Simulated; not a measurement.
# Property card for LaRh₂

LaRh2:
```cif
data_La2Rh4
_chemical_formula_sum 'Rh4 La2'
_space_group_name_H-M_alt 'P 1'
_space_group_IT_number 1
_cell_length_a 5.41014
_cell_length_b 5.41014
_cell_length_c 5.41014
_cell_angle_alpha 60.000
_cell_angle_beta 60.000
_cell_angle_gamma 60.000
loop_
_space_group_symop_operation_xyz
  'x, y, z'
loop_
_atom_site_label
_atom_site_type_symbol
_atom_site_fract_x
_atom_site_fract_y
_atom_site_fract_z
_atom_site_occupancy
Rh1 Rh 0.12500 0.12500 0.12500 1
Rh2 Rh 0.62500 0.12500 0.12500 1
Rh3 Rh 0.12500 0.12500 0.62500 1
Rh4 Rh 0.12500 0.62500 0.12500 1
La1 La 0.50000 0.50000 0.50000 1
La2 La 0.75000 0.75000 0.75000 1
```

Space group Fd-3m (No. 227), cubic Laves (MgCu2 type); conventional cell a = b = c = 7.6511 Å, α = β = γ = 90.00°.

Method: plane-wave PAW r²SCAN. Structure relaxed to zero pressure with the same functional. Other levels are named where they apply.

### Cell and energy

Volume per atom: 18.66 Å³
Density: 10.22 g/cm³
Formation energy from the elements (no fitted shifts): -0.73 eV/atom

### Electronic structure

- Electronic character = metallic (no gap)
- Density of states at the Fermi level = 0.46 states/eV per atom (mean over ±0.08 eV)
- Gap with spin–orbit coupling = none (metallic)

### Mechanics

Bulk modulus (Birch–Murnaghan fit): 145 GPa
Pressure derivative B′: 4.6

### Charges

- Bader charges = Rh -0.68, La +1.36 e

Measured values beside these (the calculation is for a static lattice, so differences also hold thermal and zero-point effects unless the basis says static lattice):

| quantity | measured | r²SCAN | basis and source |
|---|---|---|---|
| ΔH_f (eV/atom) | -0.60 | -0.73 | room temperature; 298 K; as given in Amanda Wang, Ryan Kingsbury, Matthew McDermott et al., Scientific Reports (2021), doi:10.1038/s41598-021-94550-5 |

The workflow started from an entry of the Crystallography Open Database (COD). Its standing as an ambient phase is unchecked. The cell was relaxed with r²SCAN under the symmetry of its start; its stability against distortions is not shown here. No spin polarisation was allowed. The references are the lowest solids computed at this level, not always the standard phases. Scalar-relativistic: spin–orbit coupling is off unless named, which matters more the heavier the elements.

Potentials: the later of the program's two PAW sets.
